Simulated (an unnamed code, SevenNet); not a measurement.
# Equilibrium lattice constant a of spinel CdIn2S4: levels of theory against measurement

Reference value: 10.838 Å (measured, temperature not stated, no zero-point or thermal correction; as tabulated in Krasnenko and Brik (2014), arXiv:1310.3228).

```json
[
 {"level (code)": "SevenNet-l3i5", "value (Å)": "11.018", "difference (%)": "+1.66"},
 {"level (code)": "LDA (unnamed code)", "value (Å)": "10.745", "difference (%)": "-0.86"},
 {"level (code)": "PBE (unnamed code)", "value (Å)": "11.016", "difference (%)": "+1.64"},
 {"level (code)": "PBE-D3(BJ) (unnamed code)", "value (Å)": "10.890", "difference (%)": "+0.48"},
 {"level (code)": "r²SCAN (unnamed code)", "value (Å)": "10.917", "difference (%)": "+0.73"}
]
```

The reference's temperature isn't stated, so close values are not ranked against it. Off by more than 1.25 %, or 1.75 % on the side where a correction would as a rule narrow the miss (bounds picked here): SevenNet-l3i5 (+1.66 %), PBE (+1.64 %).

The measured value isn't corrected to a static lattice, so vibrations enter the comparison. A static lattice is as a rule a little smaller than the measured one.  Cutoffs differ between the levels. The unnamed code's density-functional and Hartree–Fock values are scalar-relativistic unless marked +SOC, with PAW data made under PBE.

Machine-learned potentials (SevenNet-l3i5) are trained on DFT data: a solid inside that data is no test of them.

Differences are worked out from the printed values.

The unnamed code is a quantum-chemistry and plane-wave program.
